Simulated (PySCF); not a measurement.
B3LYP has the VWN-RPA correlation part, as in Gaussian. 

The numbers are results of B3LYP-D3(BJ)/def2-TZVP (PySCF), not measurements.

```python
import json, numpy as np
from pyscf import gto, dft
from fastk import lowrank_exchange
atoms = """
C     -0.961258    -0.098772    -0.000041
C      0.474306     0.332644    -0.081129
O      0.868665     1.428307    -0.381620
O      1.317112    -0.682042     0.232137
H     -1.135867    -0.931311    -0.682771
H     -1.184683    -0.451510     1.007620
H     -1.606896     0.735849    -0.255622
H      2.218764    -0.331804     0.158513
"""
def scf(charge, spin, dm0=None):
    mol = gto.M(atom=atoms, basis='def2-tzvp', ecp={}, charge=charge, spin=spin, verbose=4, max_memory=5040)
    mf = dft.KS(mol, xc='b3lyp').density_fit(auxbasis="def2-universal-jkfit")
    mf.disp = 'd3bj'
    mf.grids.level = 3
    mf.conv_tol = 1e-8
    mf.max_cycle = 60
    mf.kernel(dm0)
    if not mf.converged:
        mf = mf.newton().run(mf.mo_coeff, mf.mo_occ).undo_soscf()
    return mf
mf = scf(0, 0)
lowrank_exchange(mf)  # same exchange matrices as the stock routine, built faster for response steps
e, occ = np.ravel(mf.mo_energy), np.ravel(mf.mo_occ)
ev = 27.211386245988
occupied, empty = np.sort(e[occ > 0]) * ev, np.sort(e[occ == 0]) * ev
print("highest occupied levels (eV):", np.round(occupied[-6:], 3))
print("lowest empty levels (eV):", np.round(empty[:6], 3))
res = dict(converged=bool(mf.converged), energy=mf.e_tot, dispersion=float(mf.get_dispersion()) if mf.do_disp() else 0.0, nlc=bool(mf.do_nlc()), nao=mf.mol.nao, cycles=mf.cycles,
           occupied=occupied[-8:].tolist(), empty=empty[:8].tolist(), dipole=mf.dip_moment().tolist(), s2=float(mf.spin_square()[0]),
           mulliken=mf.mulliken_pop(verbose=3)[1].tolist(), meta_lowdin=mf.mulliken_meta(verbose=3)[1].tolist())
mf.grids = dft.gen_grid.Grids(mf.mol).set(level=1).build()  # coarser grid for the response steps
for singlet, n in ((True, 6), (False, 3)):
    td = mf.TDA(); td.singlet = singlet; td.nstates = n; td.conv_tol = 1e-4; td.kernel(); td.analyze(verbose=3)
    res["singlets" if singlet else "triplets"] = dict(e=(td.e * ev).tolist(), converged=np.ravel(td.converged).tolist(), f=td.oscillator_strength().tolist() if singlet else None)
dm = mf.make_rdm1()
res["vertical"] = []
for charge, spin in [(1, 1)]:
    ion = scf(charge, spin, np.array([dm / 2, dm / 2]) if dm.ndim == 2 else dm.sum(0))
    res["vertical"].append(dict(charge=charge, spin=spin, energy=ion.e_tot, converged=bool(ion.converged), s2=float(ion.spin_square()[0]), homo=float(np.ravel(ion.mo_energy)[np.ravel(ion.mo_occ) > 0].max() * ev)))
json.dump(res, open("result.json", "w"))
```

Output (fastk is a local helper that only speeds up exchange builds; the second block of atomic charges is the meta-Löwdin one):

```
nuclear repulsion = 121.234360284845
number of shells = 60
number of NR pGTOs = 216
number of NR cGTOs = 148
basis = def2-tzvp
ecp = {}

******** <class 'pyscf.df.df_jk.DFRKS'> ********
method = DFRKS
initial guess = minao
damping factor = 0
level_shift factor = 0
DIIS = <class 'pyscf.scf.diis.CDIIS'>
diis_start_cycle = 1
diis_space = 8
diis_damp = 0
SCF conv_tol = 1e-08
SCF conv_tol_grad = None
SCF max_cycles = 60
direct_scf = False
XC library pyscf.dft.libxc version 7.1.2
    S. Lehtola, C. Steigemann, M. J. T. Oliveira, and M. A. L. Marques,  SoftwareX 7, 1–5 (2018)
XC functionals = b3lyp
    P. J. Stephens, F. J. Devlin, C. F. Chabalowski, and M. J. Frisch,  J. Phys. Chem. 98, 11623 (1994)
radial grids:
    Treutler-Ahlrichs [JCP 102, 346 (1995); DOI:10.1063/1.469408] (M4) radial grids

becke partition: Becke, JCP 88, 2547 (1988); DOI:10.1063/1.454033
grids dens level: 3
symmetrized grids: False
small_rho_cutoff = 0
Initial guess from minao.
tot grids = 95632
******** <class 'pyscf.df.df.DF'> ********
auxbasis = def2-universal-jkfit
Calc dispersion correction with DFTD3.
Parameters: xc=b3lyp, version=d3bj, atm=False
init E= -229.622258420478
  HOMO = -0.38178463454955  LUMO = -0.0681340155065513  gap/eV = 8.53487
cycle= 1 E= -229.016063662071  delta_E= 0.606  |g|=    1  |ddm|= 2.12
  HOMO = -0.124965403304074  LUMO = 0.0311989020998605  gap/eV = 4.24945
cycle= 2 E= -228.561981162996  delta_E= 0.454  |g|= 1.86  |ddm|= 2.53
  HOMO = -0.296333394613036  LUMO = 0.00126197430084218  gap/eV = 8.09798
cycle= 3 E= -229.17459836861  delta_E= -0.613  |g|= 0.34  |ddm|= 2.05
  HOMO = -0.286940663310965  LUMO = -0.00442058585126759  gap/eV = 7.68776
cycle= 4 E= -229.195028536424  delta_E= -0.0204  |g|= 0.0932  |ddm|= 0.237
  HOMO = -0.29191520359311  LUMO = -0.00707343980523589  gap/eV = 7.75094
cycle= 5 E= -229.196247874785  delta_E= -0.00122  |g|= 0.031  |ddm|= 0.0643
  HOMO = -0.289372437698852  LUMO = -0.003603599064256  gap/eV = 7.77617
cycle= 6 E= -229.196460549609  delta_E= -0.000213  |g|= 0.0047  |ddm|= 0.0219
  HOMO = -0.289857450359179  LUMO = -0.00360730451344793  gap/eV = 7.78926
cycle= 7 E= -229.196464844619  delta_E= -4.3e-06  |g|= 0.000926  |ddm|= 0.00387
  HOMO = -0.290039638306361  LUMO = -0.0037385605601763  gap/eV = 7.79065
cycle= 8 E= -229.196465002407  delta_E= -1.58e-07  |g|= 0.000343  |ddm|= 0.00134
  HOMO = -0.290004531613569  LUMO = -0.00368802379291111  gap/eV = 7.79107
cycle= 9 E= -229.196465027822  delta_E= -2.54e-08  |g|= 4.64e-05  |ddm|= 0.000234
  HOMO = -0.290011881805242  LUMO = -0.0036943627239161  gap/eV = 7.79110
cycle= 10 E= -229.196465028284  delta_E= -4.62e-10  |g|= 8.83e-06  |ddm|= 5.69e-05
  HOMO = -0.290012067754514  LUMO = -0.00369329171694588  gap/eV = 7.79113
Extra cycle  E= -229.196465028272  delta_E= 1.18e-11  |g|= 1.28e-05  |ddm|= 1.5e-05
converged SCF energy = -229.196465028272
highest occupied levels (eV): [-13.062 -11.46  -11.063 -10.957  -9.117  -7.892]
lowest empty levels (eV): [-0.1    0.644  1.482  2.849  3.062  3.582]
Calc dispersion correction with DFTD3.
Parameters: xc=b3lyp, version=d3bj, atm=False
Dipole moment(X, Y, Z, Debye): -0.49394, -1.58977,  0.43798
 ** Mulliken atomic charges  **
charge of    0C =     -0.32713
charge of    1C =      0.29613
charge of    2O =     -0.30710
charge of    3O =     -0.37650
charge of    4H =      0.13081
charge of    5H =      0.13082
charge of    6H =      0.13363
charge of    7H =      0.31935
 ** Mulliken atomic charges  **
charge of    0C =     -0.37816
charge of    1C =      0.54000
charge of    2O =     -0.46027
charge of    3O =     -0.47609
charge of    4H =      0.14161
charge of    5H =      0.14159
charge of    6H =      0.13853
charge of    7H =      0.35281
tot grids = 30608

******** <class 'pyscf.tdscf.rks.TDA'> for <class 'pyscf.df.df_jk.DFRKS'> ********
nstates = 6 singlet
deg_eia_thresh = 1.000e-03
wfnsym = None
conv_tol = 0.0001
eigh lindep = 1e-12
eigh level_shift = 0
eigh max_cycle = 100

Excitation energies (eV)
[5.89346411 7.48791956 8.31543305 8.52942562 9.11785584 9.32654859]

** Singlet excitation energies and oscillator strengths **
Excited State   1:      5.89346 eV    210.38 nm  f=0.0012
Excited State   2:      7.48792 eV    165.58 nm  f=0.0602
Excited State   3:      8.31543 eV    149.10 nm  f=0.0086
Excited State   4:      8.52943 eV    145.36 nm  f=0.0021
Excited State   5:      9.11786 eV    135.98 nm  f=0.1678
Excited State   6:      9.32655 eV    132.94 nm  f=0.0003

******** <class 'pyscf.tdscf.rks.TDA'> for <class 'pyscf.df.df_jk.DFRKS'> ********
nstates = 3 triplet
deg_eia_thresh = 1.000e-03
wfnsym = None
conv_tol = 0.0001
eigh lindep = 1e-12
eigh level_shift = 0
eigh max_cycle = 100

Excitation energies (eV)
[5.34707457 6.22180577 7.27845163]

** Triplet excitation energies and oscillator strengths **
Excited State   1:      5.34707 eV    231.87 nm  f=0.0000
Excited State   2:      6.22181 eV    199.27 nm  f=0.0000
Excited State   3:      7.27845 eV    170.34 nm  f=0.0000

nuclear repulsion = 121.234360284845
number of shells = 60
number of NR pGTOs = 216
number of NR cGTOs = 148
basis = def2-tzvp
ecp = {}

******** <class 'pyscf.df.df_jk.DFUKS'> ********
method = DFUKS
initial guess = minao
damping factor = 0
level_shift factor = 0
DIIS = <class 'pyscf.scf.diis.CDIIS'>
diis_start_cycle = 1
diis_space = 8
diis_damp = 0
SCF conv_tol = 1e-08
SCF conv_tol_grad = None
SCF max_cycles = 60
direct_scf = False
number electrons alpha = 16  beta = 15
XC library pyscf.dft.libxc version 7.1.2
    S. Lehtola, C. Steigemann, M. J. T. Oliveira, and M. A. L. Marques,  SoftwareX 7, 1–5 (2018)
XC functionals = b3lyp
    P. J. Stephens, F. J. Devlin, C. F. Chabalowski, and M. J. Frisch,  J. Phys. Chem. 98, 11623 (1994)
radial grids:
    Treutler-Ahlrichs [JCP 102, 346 (1995); DOI:10.1063/1.469408] (M4) radial grids

becke partition: Becke, JCP 88, 2547 (1988); DOI:10.1063/1.454033
grids dens level: 3
symmetrized grids: False
small_rho_cutoff = 0
tot grids = 95632
******** <class 'pyscf.df.df.DF'> ********
auxbasis = def2-universal-jkfit
Calc dispersion correction with DFTD3.
Parameters: xc=b3lyp, version=d3bj, atm=False
init E= -229.196465028272
  alpha nocc = 16  HOMO = -0.290010317033865  LUMO = -0.00369409727143477
  beta  nocc = 15  HOMO = -0.335036508963128  LUMO = -0.290010317033865

WARN: HOMO -0.290010317033865 >= LUMO -0.290010317033865

cycle= 1 E= -228.708377907328  delta_E= 0.488  |g|= 0.442  |ddm|= 0.584
  alpha nocc = 16  HOMO = -0.648823904157419  LUMO = -0.381718760553031
  beta  nocc = 15  HOMO = -0.64933545278955  LUMO = -0.646164071951096
  HOMO = -0.648823904157  LUMO = -0.646164071951  gap/eV = 0.07238
cycle= 2 E= -228.149630412224  delta_E= 0.559  |g|= 1.18  |ddm|= 0.959
  alpha nocc = 16  HOMO = -0.6690125829928  LUMO = -0.317909403647622
  beta  nocc = 15  HOMO = -0.655579083441195  LUMO = -0.545349304084041
  HOMO = -0.655579083441  LUMO = -0.545349304084  gap/eV = 2.99951
cycle= 3 E= -228.778262558974  delta_E= -0.629  |g|= 0.24  |ddm|= 0.782
  alpha nocc = 16  HOMO = -0.633799837514373  LUMO = -0.292620497644549
  beta  nocc = 15  HOMO = -0.615100577060069  LUMO = -0.516413316478396
  HOMO = -0.61510057706  LUMO = -0.516413316478  gap/eV = 2.68542
cycle= 4 E= -228.800404543913  delta_E= -0.0221  |g|= 0.0592  |ddm|= 0.126
  alpha nocc = 16  HOMO = -0.638620815065887  LUMO = -0.292054679667473
  beta  nocc = 15  HOMO = -0.630708487966894  LUMO = -0.500668090291668
  HOMO = -0.630708487967  LUMO = -0.500668090292  gap/eV = 3.53858
cycle= 5 E= -228.801077949024  delta_E= -0.000673  |g|= 0.049  |ddm|= 0.0573
  alpha nocc = 16  HOMO = -0.636818014792266  LUMO = -0.29495007448477
  beta  nocc = 15  HOMO = -0.629379855705277  LUMO = -0.499738880112719
  HOMO = -0.629379855705  LUMO = -0.499738880113  gap/eV = 3.52771
cycle= 6 E= -228.802043887521  delta_E= -0.000966  |g|= 0.00914  |ddm|= 0.0278
  alpha nocc = 16  HOMO = -0.636856921973044  LUMO = -0.294411995823499
  beta  nocc = 15  HOMO = -0.630308703273244  LUMO = -0.498661860519999
  HOMO = -0.630308703273  LUMO = -0.49866186052  gap/eV = 3.58229
cycle= 7 E= -228.802078705126  delta_E= -3.48e-05  |g|= 0.00382  |ddm|= 0.00627
  alpha nocc = 16  HOMO = -0.636843141041894  LUMO = -0.295280470266281
  beta  nocc = 15  HOMO = -0.630828898878974  LUMO = -0.49885870593484
  HOMO = -0.630828898879  LUMO = -0.498858705935  gap/eV = 3.59109
cycle= 8 E= -228.802087234711  delta_E= -8.53e-06  |g|= 0.00177  |ddm|= 0.00317
  alpha nocc = 16  HOMO = -0.636673688058209  LUMO = -0.295112718966248
  beta  nocc = 15  HOMO = -0.630831842921399  LUMO = -0.498840618383426
  HOMO = -0.630831842921  LUMO = -0.498840618383  gap/eV = 3.59166
cycle= 9 E= -228.802088907284  delta_E= -1.67e-06  |g|= 0.000403  |ddm|= 0.00126
  alpha nocc = 16  HOMO = -0.636606812626448  LUMO = -0.295140930024665
  beta  nocc = 15  HOMO = -0.630885159285995  LUMO = -0.498826680777576
  HOMO = -0.630885159286  LUMO = -0.498826680778  gap/eV = 3.59349
cycle= 10 E= -228.802089121942  delta_E= -2.15e-07  |g|= 0.00015  |ddm|= 0.000657
  alpha nocc = 16  HOMO = -0.636588720942558  LUMO = -0.295130250337987
  beta  nocc = 15  HOMO = -0.63087535956182  LUMO = -0.498820228902208
  HOMO = -0.630875359562  LUMO = -0.498820228902  gap/eV = 3.59340
cycle= 11 E= -228.802089143931  delta_E= -2.2e-08  |g|= 5.04e-05  |ddm|= 0.000203
  alpha nocc = 16  HOMO = -0.636589849216087  LUMO = -0.295140417844728
  beta  nocc = 15  HOMO = -0.630884960102836  LUMO = -0.498825658800673
  HOMO = -0.630884960103  LUMO = -0.498825658801  gap/eV = 3.59352
cycle= 12 E= -228.802089145896  delta_E= -1.96e-09  |g|= 1.22e-05  |ddm|= 6.56e-05
  alpha nocc = 16  HOMO = -0.636584953977978  LUMO = -0.295137715160976
  beta  nocc = 15  HOMO = -0.630880471151322  LUMO = -0.498825016851264
  HOMO = -0.630880471151  LUMO = -0.498825016851  gap/eV = 3.59341
Extra cycle  E= -228.802089145868  delta_E= 2.85e-11  |g|= 1.8e-05  |ddm|= 1.72e-05
converged SCF energy = -228.802089145868  <S^2> = 0.7553552  2S+1 = 2.0053481
```

Cost: about 50 core-seconds (a rough figure).
